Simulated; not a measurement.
# CH5 (doublet): PBE, r2SCAN, PBE0, B3LYP, r2SCANh, CAM-B3LYP, wB97M-V, B2PLYP over a scan of the distance H1–H2 along a hydrogen transfer, 6-31G

Aim: run CH5 (doublet) with these functionals over a scan of the distance H1–H2 along a hydrogen transfer, and hold them against the top wave-function level at the same points.

Method: 6-31G, all electrons in the functionals, frozen cores in the correlation of double hybrids and RPA; program: unnamed code, Gaussian basis.

Plan: PBE, r2SCAN, PBE0, B3LYP, r2SCANh, CAM-B3LYP, wB97M-V, B2PLYP, at 0.693 Å; 0.745 Å; 0.823 Å; 0.900 Å; 0.978 Å; 1.055 Å; 1.133 Å; 1.210 Å; 1.288 Å (not every functional at every point).

14 further runs of the same task are left out: 6 that didn't finish, 8 set aside as unsound or not needed.

### 1 The system

The geometry derives from fragments relaxed apart (PBE0/def2-TZVP) and kept rigid, so it is no stationary point. A hydrogen atom is moved between rigid fragments.

6 atoms, charge 0, spin multiplicity 2.

Atoms are counted from 1 here; the program's logs count them from 0.

Bond lengths: H1–H2 0.745 Å, C3–H4 1.080 Å, C3–H5 1.080 Å, C3–H6 1.080 Å. Angles: H4–C3–H5 120.0°, H4–C3–H6 120.0°, H5–C3–H6 120.0°.

No dispersion term is added; wB97M-V holds VV10 nonlocal correlation. B3LYP takes the VWN-RPA correlation.

The geometry shown and the zero of energy belong to the point 0.745 Å. The yardstick, FCI, and other wave-function levels (R restricted, U unrestricted, valence and pair active spaces) come from earlier runs.

### 2 PBE, 0.745 Å

File in.yaml:

```yaml
crystal:
  periodic: [false, false, false]
  atoms:
    - {symbol: H, position_ang: [-2.140888, 0.000000, 0.000000]}
    - {symbol: H, position_ang: [-1.395888, 0.000000, 0.000000]}
    - {symbol: C, position_ang: [0.237112, 0.000000, 0.000000]}
    - {symbol: H, position_ang: [0.237112, -1.080023, 0.000000]}
    - {symbol: H, position_ang: [0.237112, 0.540011, 0.935327]}
    - {symbol: H, position_ang: [0.237112, 0.540012, -0.935327]}
basis:
  gaussian: {orbitals: 6-31G}
magnetization: {spin_polarized: true, initial_magnetization: 1}
hamiltonian: {xc: {name: PBE}}
output: {orbitals: {seedname: orbitals}}
```

Started as:

```bash
$ dft run in.yaml --threads 1 --pin off --events-out ev --progress --plain --max-ram 2393MiB
```

What it wrote, cut to the lines that bear on the results:

```text
Functional definition: PBE
  name "PBE"
  cite "Perdew, Burke & Ernzerhof, Phys. Rev. Lett. 77, 3865 (1996) doi:10.1103/PhysRevLett.77.3865"
  parent pbe
[...]
287 factors; integrals over basis functions are off by at most 1.0e-3 eV
[...]
mean field -1113.33108042 eV, -40.9141625626 hartree, gradient 5.0e-5 eV, S^2 0.753951; 0 other end points of the search recorded, 0 dependent functions left out
reference -1113.33109787 eV, -40.9141632036 hartree; 6, 5 occupied and 13, 14 virtual orbitals, 287 factors
Total energy: -1113.33109787 eV, -40.9141632036 hartree
```

Run time: 0.95 s. Hardware: 1 thread of Arm Neoverse V1, shared host.

From the report: ⟨S²⟩ of the determinant 0.754 (pure doublet: 0.75).

### 3 PBE, 0.823 Å

File in.yaml:

```yaml
crystal:
  periodic: [false, false, false]
  atoms:
    - {symbol: H, position_ang: [-2.145499, 0.000000, 0.000000]}
    - {symbol: H, position_ang: [-1.322499, 0.000000, 0.000000]}
    - {symbol: C, position_ang: [0.232501, 0.000000, 0.000000]}
    - {symbol: H, position_ang: [0.232501, -1.080023, 0.000000]}
    - {symbol: H, position_ang: [0.232501, 0.540011, 0.935327]}
    - {symbol: H, position_ang: [0.232501, 0.540012, -0.935327]}
basis:
  gaussian: {orbitals: 6-31G}
magnetization: {spin_polarized: true, initial_magnetization: 1}
hamiltonian: {xc: {name: PBE}}
output: {orbitals: {seedname: orbitals}}
```

The command is unchanged.

What it wrote, cut to the lines that bear on the results:

```text
Functional definition: PBE
  name "PBE"
  cite "Perdew, Burke & Ernzerhof, Phys. Rev. Lett. 77, 3865 (1996) doi:10.1103/PhysRevLett.77.3865"
  parent pbe
[...]
287 factors; integrals over basis functions are off by at most 8.6e-4 eV
[...]
mean field -1113.32911654 eV, -40.9140903911 hartree, gradient 6.2e-5 eV, S^2 0.754873; 0 other end points of the search recorded, 0 dependent functions left out
reference -1113.32913465 eV, -40.9140910568 hartree; 6, 5 occupied and 13, 14 virtual orbitals, 287 factors
Total energy: -1113.32913465 eV, -40.9140910568 hartree
```

Run time: 0.42 s. Hardware: 1 thread of Arm Neoverse V1, shared host.

From the report: ⟨S²⟩ of the determinant 0.755 (pure doublet: 0.75).

From 0.745 Å: +0.002 eV.

### 4 PBE, 0.900 Å

File in.yaml:

```yaml
crystal:
  periodic: [false, false, false]
  atoms:
    - {symbol: H, position_ang: [-2.150051, 0.000000, 0.000000]}
    - {symbol: H, position_ang: [-1.250051, 0.000000, 0.000000]}
    - {symbol: C, position_ang: [0.227949, 0.000000, 0.000000]}
    - {symbol: H, position_ang: [0.227949, -1.080023, 0.000000]}
    - {symbol: H, position_ang: [0.227949, 0.540011, 0.935327]}
    - {symbol: H, position_ang: [0.227949, 0.540012, -0.935327]}
basis:
  gaussian: {orbitals: 6-31G}
magnetization: {spin_polarized: true, initial_magnetization: 1}
hamiltonian: {xc: {name: PBE}}
output: {orbitals: {seedname: orbitals}}
```

Same command.

What it wrote, cut to the lines that bear on the results:

```text
Functional definition: PBE
  name "PBE"
  cite "Perdew, Burke & Ernzerhof, Phys. Rev. Lett. 77, 3865 (1996) doi:10.1103/PhysRevLett.77.3865"
  parent pbe
[...]
287 factors; integrals over basis functions are off by at most 7.1e-4 eV
[...]
mean field -1113.24992915 eV, -40.9111803084 hartree, gradient 8.8e-5 eV, S^2 0.755995; 0 other end points of the search recorded, 0 dependent functions left out
reference -1113.24994798 eV, -40.9111810002 hartree; 6, 5 occupied and 13, 14 virtual orbitals, 287 factors
Total energy: -1113.24994798 eV, -40.9111810002 hartree
```

Wall time 0.42 s (1 thread of Arm Neoverse V1, shared host).

From the report: ⟨S²⟩ of the determinant 0.756 (pure doublet: 0.75).

From 0.745 Å: +0.081 eV.

### 5 PBE, 0.978 Å

File in.yaml:

```yaml
crystal:
  periodic: [false, false, false]
  atoms:
    - {symbol: H, position_ang: [-2.154662, 0.000000, 0.000000]}
    - {symbol: H, position_ang: [-1.176662, 0.000000, 0.000000]}
    - {symbol: C, position_ang: [0.223338, 0.000000, 0.000000]}
    - {symbol: H, position_ang: [0.223338, -1.080023, 0.000000]}
    - {symbol: H, position_ang: [0.223338, 0.540011, 0.935327]}
    - {symbol: H, position_ang: [0.223338, 0.540012, -0.935327]}
basis:
  gaussian: {orbitals: 6-31G}
magnetization: {spin_polarized: true, initial_magnetization: 1}
hamiltonian: {xc: {name: PBE}}
output: {orbitals: {seedname: orbitals}}
```

Same command.

What it wrote, cut to the lines that bear on the results:

```text
Functional definition: PBE
  name "PBE"
  cite "Perdew, Burke & Ernzerhof, Phys. Rev. Lett. 77, 3865 (1996) doi:10.1103/PhysRevLett.77.3865"
  parent pbe
[...]
287 factors; integrals over basis functions are off by at most 6.0e-4 eV
[...]
mean field -1113.15573707 eV, -40.9077188132 hartree, gradient 2.7e-5 eV, S^2 0.756788; 0 other end points of the search recorded, 0 dependent functions left out
reference -1113.15575653 eV, -40.9077195282 hartree; 6, 5 occupied and 13, 14 virtual orbitals, 287 factors
Total energy: -1113.15575653 eV, -40.9077195282 hartree
```

Wall time 0.45 s (1 thread of Arm Neoverse V1, shared host).

From the report: ⟨S²⟩ of the determinant 0.757 (pure doublet: 0.75).

From 0.745 Å: +0.175 eV.

### 6 r2SCAN, 0.745 Å

File in.yaml:

```yaml
crystal:
  periodic: [false, false, false]
  atoms:
    - {symbol: H, position_ang: [-2.140888, 0.000000, 0.000000]}
    - {symbol: H, position_ang: [-1.395888, 0.000000, 0.000000]}
    - {symbol: C, position_ang: [0.237112, 0.000000, 0.000000]}
    - {symbol: H, position_ang: [0.237112, -1.080023, 0.000000]}
    - {symbol: H, position_ang: [0.237112, 0.540011, 0.935327]}
    - {symbol: H, position_ang: [0.237112, 0.540012, -0.935327]}
basis:
  gaussian: {orbitals: 6-31G}
magnetization: {spin_polarized: true, initial_magnetization: 1}
hamiltonian: {xc: {name: r2SCAN}}
```

Same command.

What it wrote, cut to the lines that bear on the results:

```text
Functional definition: r2SCAN
  name "r2SCAN"
  cite "Furness, Kaplan, Ning, Perdew & Sun, J. Phys. Chem. Lett. 11, 8208 (2020) doi:10.1021/acs.jpclett.0c02405"
  cite "Furness, Kaplan, Ning, Perdew & Sun, J. Phys. Chem. Lett. 11, 9248 (2020) doi:10.1021/acs.jpclett.0c03077"
  parent r2scan
[...]
287 factors; integrals over basis functions are off by at most 1.0e-3 eV
[...]
mean field -1114.43124856 eV, -40.9545929958 hartree, gradient 6.0e-5 eV, S^2 0.757685; 0 other end points of the search recorded, 0 dependent functions left out
reference -1114.43125390 eV, -40.9545931921 hartree; 6, 5 occupied and 13, 14 virtual orbitals, 287 factors
Total energy: -1114.43125390 eV, -40.9545931921 hartree
```

It took 0.99 s on 1 thread of Arm Neoverse V1, shared host.

From the report: ⟨S²⟩ of the determinant 0.758 (pure doublet: 0.75).

### 7 r2SCAN, 0.823 Å

File in.yaml:

```yaml
crystal:
  periodic: [false, false, false]
  atoms:
    - {symbol: H, position_ang: [-2.145499, 0.000000, 0.000000]}
    - {symbol: H, position_ang: [-1.322499, 0.000000, 0.000000]}
    - {symbol: C, position_ang: [0.232501, 0.000000, 0.000000]}
    - {symbol: H, position_ang: [0.232501, -1.080023, 0.000000]}
    - {symbol: H, position_ang: [0.232501, 0.540011, 0.935327]}
    - {symbol: H, position_ang: [0.232501, 0.540012, -0.935327]}
basis:
  gaussian: {orbitals: 6-31G}
magnetization: {spin_polarized: true, initial_magnetization: 1}
hamiltonian: {xc: {name: r2SCAN}}
```

Same command.

What it wrote, cut to the lines that bear on the results:

```text
Functional definition: r2SCAN
  name "r2SCAN"
  cite "Furness, Kaplan, Ning, Perdew & Sun, J. Phys. Chem. Lett. 11, 8208 (2020) doi:10.1021/acs.jpclett.0c02405"
  cite "Furness, Kaplan, Ning, Perdew & Sun, J. Phys. Chem. Lett. 11, 9248 (2020) doi:10.1021/acs.jpclett.0c03077"
  parent r2scan
[...]
287 factors; integrals over basis functions are off by at most 8.6e-4 eV
[...]
mean field -1114.39371096 eV, -40.9532135146 hartree, gradient 8.8e-5 eV, S^2 0.759817; 0 other end points of the search recorded, 0 dependent functions left out
reference -1114.39371628 eV, -40.9532137102 hartree; 6, 5 occupied and 13, 14 virtual orbitals, 287 factors
Total energy: -1114.39371628 eV, -40.9532137102 hartree
```

Wall time 1.1 s (1 thread of Arm Neoverse V1, shared host).

From the report: ⟨S²⟩ of the determinant 0.760 (pure doublet: 0.75).

From 0.745 Å: +0.038 eV.

### 8 r2SCAN, 0.900 Å

File in.yaml:

```yaml
crystal:
  periodic: [false, false, false]
  atoms:
    - {symbol: H, position_ang: [-2.150051, 0.000000, 0.000000]}
    - {symbol: H, position_ang: [-1.250051, 0.000000, 0.000000]}
    - {symbol: C, position_ang: [0.227949, 0.000000, 0.000000]}
    - {symbol: H, position_ang: [0.227949, -1.080023, 0.000000]}
    - {symbol: H, position_ang: [0.227949, 0.540011, 0.935327]}
    - {symbol: H, position_ang: [0.227949, 0.540012, -0.935327]}
basis:
  gaussian: {orbitals: 6-31G}
magnetization: {spin_polarized: true, initial_magnetization: 1}
hamiltonian: {xc: {name: r2SCAN}}
```

Launched as before.

What it wrote, cut to the lines that bear on the results:

```text
Functional definition: r2SCAN
  name "r2SCAN"
  cite "Furness, Kaplan, Ning, Perdew & Sun, J. Phys. Chem. Lett. 11, 8208 (2020) doi:10.1021/acs.jpclett.0c02405"
  cite "Furness, Kaplan, Ning, Perdew & Sun, J. Phys. Chem. Lett. 11, 9248 (2020) doi:10.1021/acs.jpclett.0c03077"
  parent r2scan
[...]
287 factors; integrals over basis functions are off by at most 7.1e-4 eV
[...]
mean field -1114.28227296 eV, -40.9491182437 hartree, gradient 2.9e-5 eV, S^2 0.762512; 0 other end points of the search recorded, 0 dependent functions left out
reference -1114.28227831 eV, -40.9491184401 hartree; 6, 5 occupied and 13, 14 virtual orbitals, 287 factors
Total energy: -1114.28227831 eV, -40.9491184401 hartree
```

Run time: 1 s. Hardware: 1 thread of Arm Neoverse V1, shared host.

From the report: ⟨S²⟩ of the determinant 0.763 (pure doublet: 0.75).

From 0.745 Å: +0.149 eV.

### 9 r2SCAN, 0.978 Å

File in.yaml:

```yaml
crystal:
  periodic: [false, false, false]
  atoms:
    - {symbol: H, position_ang: [-2.154662, 0.000000, 0.000000]}
    - {symbol: H, position_ang: [-1.176662, 0.000000, 0.000000]}
    - {symbol: C, position_ang: [0.223338, 0.000000, 0.000000]}
    - {symbol: H, position_ang: [0.223338, -1.080023, 0.000000]}
    - {symbol: H, position_ang: [0.223338, 0.540011, 0.935327]}
    - {symbol: H, position_ang: [0.223338, 0.540012, -0.935327]}
basis:
  gaussian: {orbitals: 6-31G}
magnetization: {spin_polarized: true, initial_magnetization: 1}
hamiltonian: {xc: {name: r2SCAN}}
output: {forces: true}
```

The command is unchanged.

What it wrote:

```text
Functional definition: r2SCAN
  name "r2SCAN"
  cite "Furness, Kaplan, Ning, Perdew & Sun, J. Phys. Chem. Lett. 11, 8208 (2020) doi:10.1021/acs.jpclett.0c02405"
  cite "Furness, Kaplan, Ning, Perdew & Sun, J. Phys. Chem. Lett. 11, 9248 (2020) doi:10.1021/acs.jpclett.0c03077"
  parent r2scan
  parameter k0 = 0.174
  parameter k1 = 0.065
  parameter a1 = 4.9479
  exchange = r2scan_x(k0 = k0, k1 = k1, a1 = a1)
  correlation = r2scan_c
287 factors; integrals over basis functions are off by at most 6.0e-4 eV
mean field evaluation 1: about -1111.0293 eV, gradient 2.5e1 eV
mean field evaluation 2: about -1108.2190 eV, gradient 3.1e1 eV
mean field evaluation 4: about -1114.1681 eV, gradient 6.8e-1 eV
mean field evaluation 8: about -1114.1622 eV, gradient 3.6e-3 eV
mean field -1114.16216738 eV, -40.9447044451 hartree, gradient 2.7e-5 eV, S^2 0.764549; 0 other end points of the search recorded, 0 dependent functions left out
the calculation of the forces begins
reference -1114.16217279 eV, -40.9447046438 hartree; 6, 5 occupied and 13, 14 virtual orbitals, 287 factors
Total energy: -1114.16217279 eV, -40.9447046438 hartree
Atom 0 at    -2.154662     0.000000     0.000000 Å, force     0.944175     0.000038     0.000000 eV/Å
Atom 1 at    -1.176662     0.000000     0.000000 Å, force    -1.391511    -0.000064     0.000000 eV/Å
Atom 2 at     0.223338     0.000000     0.000000 Å, force    -1.806428    -0.000031     0.000000 eV/Å
Atom 3 at     0.223338    -1.080023     0.000000 Å, force     0.751255    -0.168668     0.000000 eV/Å
Atom 4 at     0.223338     0.540011     0.935327 Å, force     0.751255     0.084363     0.146087 eV/Å
Atom 5 at     0.223338     0.540012    -0.935327 Å, force     0.751255     0.084363    -0.146087 eV/Å
Dipole moment:     0.082941    -0.000001    -0.000000 e Å
```

Wall time 1.3 s (1 thread of Arm Neoverse V1, shared host).

From the report: ⟨S²⟩ of the determinant 0.765 (pure doublet: 0.75).

From 0.745 Å: +0.269 eV.

### 10 PBE0, 0.745 Å

File in.yaml:

```yaml
crystal:
  periodic: [false, false, false]
  atoms:
    - {symbol: H, position_ang: [-2.140888, 0.000000, 0.000000]}
    - {symbol: H, position_ang: [-1.395888, 0.000000, 0.000000]}
    - {symbol: C, position_ang: [0.237112, 0.000000, 0.000000]}
    - {symbol: H, position_ang: [0.237112, -1.080023, 0.000000]}
    - {symbol: H, position_ang: [0.237112, 0.540011, 0.935327]}
    - {symbol: H, position_ang: [0.237112, 0.540012, -0.935327]}
basis:
  gaussian: {orbitals: 6-31G}
magnetization: {spin_polarized: true, initial_magnetization: 1}
hamiltonian: {xc: {name: PBE0}}
output: {orbitals: {seedname: orbitals}}
```

Launched as before.

What it wrote, cut to the lines that bear on the results:

```text
Functional definition: PBE0
  name "PBE0"
  cite "Adamo & Barone, J. Chem. Phys. 110, 6158 (1999) doi:10.1063/1.478522"
  cite "Perdew, Burke & Ernzerhof, Phys. Rev. Lett. 77, 3865 (1996) doi:10.1103/PhysRevLett.77.3865"
  parent pbe
[...]
287 factors; integrals over basis functions are off by at most 1.0e-3 eV
[...]
mean field -1113.62939397 eV, -40.9251253834 hartree, gradient 3.9e-5 eV, S^2 0.756307; 0 other end points of the search recorded, 0 dependent functions left out
reference -1113.62940689 eV, -40.9251258582 hartree; 6, 5 occupied and 13, 14 virtual orbitals, 287 factors
Total energy: -1113.62940689 eV, -40.9251258582 hartree
```

Run time: 0.48 s. Hardware: 1 thread of Arm Neoverse V1, shared host.

From the report: ⟨S²⟩ of the determinant 0.756 (pure doublet: 0.75).

### 11 PBE0, 0.823 Å

File in.yaml:

```yaml
crystal:
  periodic: [false, false, false]
  atoms:
    - {symbol: H, position_ang: [-2.145499, 0.000000, 0.000000]}
    - {symbol: H, position_ang: [-1.322499, 0.000000, 0.000000]}
    - {symbol: C, position_ang: [0.232501, 0.000000, 0.000000]}
    - {symbol: H, position_ang: [0.232501, -1.080023, 0.000000]}
    - {symbol: H, position_ang: [0.232501, 0.540011, 0.935327]}
    - {symbol: H, position_ang: [0.232501, 0.540012, -0.935327]}
basis:
  gaussian: {orbitals: 6-31G}
magnetization: {spin_polarized: true, initial_magnetization: 1}
hamiltonian: {xc: {name: PBE0}}
output: {orbitals: {seedname: orbitals}}
```

Launched as before.

What it wrote, cut to the lines that bear on the results:

```text
Functional definition: PBE0
  name "PBE0"
  cite "Adamo & Barone, J. Chem. Phys. 110, 6158 (1999) doi:10.1063/1.478522"
  cite "Perdew, Burke & Ernzerhof, Phys. Rev. Lett. 77, 3865 (1996) doi:10.1103/PhysRevLett.77.3865"
  parent pbe
[...]
287 factors; integrals over basis functions are off by at most 8.6e-4 eV
[...]
mean field -1113.58964567 eV, -40.9236646602 hartree, gradient 4.1e-5 eV, S^2 0.758480; 0 other end points of the search recorded, 0 dependent functions left out
reference -1113.58965912 eV, -40.9236651543 hartree; 6, 5 occupied and 13, 14 virtual orbitals, 287 factors
Total energy: -1113.58965912 eV, -40.9236651543 hartree
```

It took 0.48 s on 1 thread of Arm Neoverse V1, shared host.

From the report: ⟨S²⟩ of the determinant 0.758 (pure doublet: 0.75).

From 0.745 Å: +0.040 eV.

### 12 PBE0, 0.900 Å

File in.yaml:

```yaml
crystal:
  periodic: [false, false, false]
  atoms:
    - {symbol: H, position_ang: [-2.150051, 0.000000, 0.000000]}
    - {symbol: H, position_ang: [-1.250051, 0.000000, 0.000000]}
    - {symbol: C, position_ang: [0.227949, 0.000000, 0.000000]}
    - {symbol: H, position_ang: [0.227949, -1.080023, 0.000000]}
    - {symbol: H, position_ang: [0.227949, 0.540011, 0.935327]}
    - {symbol: H, position_ang: [0.227949, 0.540012, -0.935327]}
basis:
  gaussian: {orbitals: 6-31G}
magnetization: {spin_polarized: true, initial_magnetization: 1}
hamiltonian: {xc: {name: PBE0}}
output: {orbitals: {seedname: orbitals}}
```

Same command.

What it wrote, cut to the lines that bear on the results:

```text
Functional definition: PBE0
  name "PBE0"
  cite "Adamo & Barone, J. Chem. Phys. 110, 6158 (1999) doi:10.1063/1.478522"
  cite "Perdew, Burke & Ernzerhof, Phys. Rev. Lett. 77, 3865 (1996) doi:10.1103/PhysRevLett.77.3865"
  parent pbe
[...]
287 factors; integrals over basis functions are off by at most 7.1e-4 eV
[...]
mean field -1113.47600460 eV, -40.9194884280 hartree, gradient 4.2e-5 eV, S^2 0.761326; 0 other end points of the search recorded, 0 dependent functions left out
reference -1113.47601865 eV, -40.9194889443 hartree; 6, 5 occupied and 13, 14 virtual orbitals, 287 factors
Total energy: -1113.47601865 eV, -40.9194889443 hartree
```

It took 0.45 s on 1 thread of Arm Neoverse V1, shared host.

From the report: ⟨S²⟩ of the determinant 0.761 (pure doublet: 0.75).

From 0.745 Å: +0.153 eV.

### 13 PBE0, 0.978 Å

File in.yaml:

```yaml
crystal:
  periodic: [false, false, false]
  atoms:
    - {symbol: H, position_ang: [-2.154662, 0.000000, 0.000000]}
    - {symbol: H, position_ang: [-1.176662, 0.000000, 0.000000]}
    - {symbol: C, position_ang: [0.223338, 0.000000, 0.000000]}
    - {symbol: H, position_ang: [0.223338, -1.080023, 0.000000]}
    - {symbol: H, position_ang: [0.223338, 0.540011, 0.935327]}
    - {symbol: H, position_ang: [0.223338, 0.540012, -0.935327]}
basis:
  gaussian: {orbitals: 6-31G}
magnetization: {spin_polarized: true, initial_magnetization: 1}
hamiltonian: {xc: {name: PBE0}}
output: {forces: true, orbitals: {seedname: orbitals}}
```

Launched as before.

What it wrote:

```text
Functional definition: PBE0
  name "PBE0"
  cite "Adamo & Barone, J. Chem. Phys. 110, 6158 (1999) doi:10.1063/1.478522"
  cite "Perdew, Burke & Ernzerhof, Phys. Rev. Lett. 77, 3865 (1996) doi:10.1103/PhysRevLett.77.3865"
  parent pbe
  parameter a = 0.25
  parameter kappa = 0.804
  parameter beta = 0.06672455060314922
  exchange = (1 - a)*pbe_x(kappa = kappa, mu = beta*pi^2/3) + a*exact_x
  correlation = pbe_c(beta = beta)
287 factors; integrals over basis functions are off by at most 6.0e-4 eV
mean field evaluation 1: about -1111.1313 eV, gradient 2.1e1 eV
mean field evaluation 2: about -1110.4198 eV, gradient 2.3e1 eV
mean field evaluation 4: about -1113.3658 eV, gradient 3.1e-1 eV
mean field evaluation 8: about -1113.3564 eV, gradient 2.5e-3 eV
mean field -1113.35636627 eV, -40.9150918004 hartree, gradient 5.6e-5 eV, S^2 0.763622; 0 other end points of the search recorded, 0 dependent functions left out
the calculation of the forces begins
reference -1113.35638089 eV, -40.9150923376 hartree; 6, 5 occupied and 13, 14 virtual orbitals, 287 factors
Total energy: -1113.35638089 eV, -40.9150923376 hartree
Atom 0 at    -2.154662     0.000000     0.000000 Å, force     0.978675     0.000016     0.000000 eV/Å
Atom 1 at    -1.176662     0.000000     0.000000 Å, force    -1.364780    -0.000014     0.000000 eV/Å
Atom 2 at     0.223338     0.000000     0.000000 Å, force    -1.916455     0.000004    -0.000000 eV/Å
Atom 3 at     0.223338    -1.080023     0.000000 Å, force     0.767532    -0.155074     0.000000 eV/Å
Atom 4 at     0.223338     0.540011     0.935327 Å, force     0.767514     0.077534     0.134304 eV/Å
Atom 5 at     0.223338     0.540012    -0.935327 Å, force     0.767514     0.077534    -0.134304 eV/Å
Dipole moment:     0.078236     0.000000    -0.000000 e Å
```

Run time: 0.57 s. Hardware: 1 thread of Arm Neoverse V1, shared host.

From the report: ⟨S²⟩ of the determinant 0.764 (pure doublet: 0.75).

From 0.745 Å: +0.273 eV.

(Continued in part 2 of 3.)
